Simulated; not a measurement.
VN (rock salt, Fm-3m), PBE in a plane-wave PAW code, all energies at zero smearing, with the estimated change up to a 700 eV cutoff added, with one set of potentials and settings (totals compare only within such a set). Cell of 2 atoms (1 N, 1 V): -3298.359 eV.

```tsv
element	reference phase	E (eV/atom)
N	Pa-3, 8 atoms in the cell	-384.0325
V	Im-3m, 1 atoms in the cell	-2912.4140
```

Formation energy per atom, worked out: (-3298.359 − 1×(-384.0325) − 1×(-2912.4140))/2 = -0.956 eV/atom (-92 kJ per mol of atoms), at 0 K, without zero-point energy or fitted corrections.

Measured, for comparison: ΔH_f (eV/atom) -1.13 [room temperature; 298 K; as given in Rico Friedrich, Stefano Curtarolo, The Journal of Chemical Physics (2024), arXiv:2310.18187] against -0.96. The calculation is for a static lattice.

The PBE relaxation kept the symmetry of its start. The workflow began spin-polarised and lost its moments. The references are the lowest solids computed at this level, not always the standard phases (solids in place of the gases).

Potentials: the later of the program's two PAW sets.
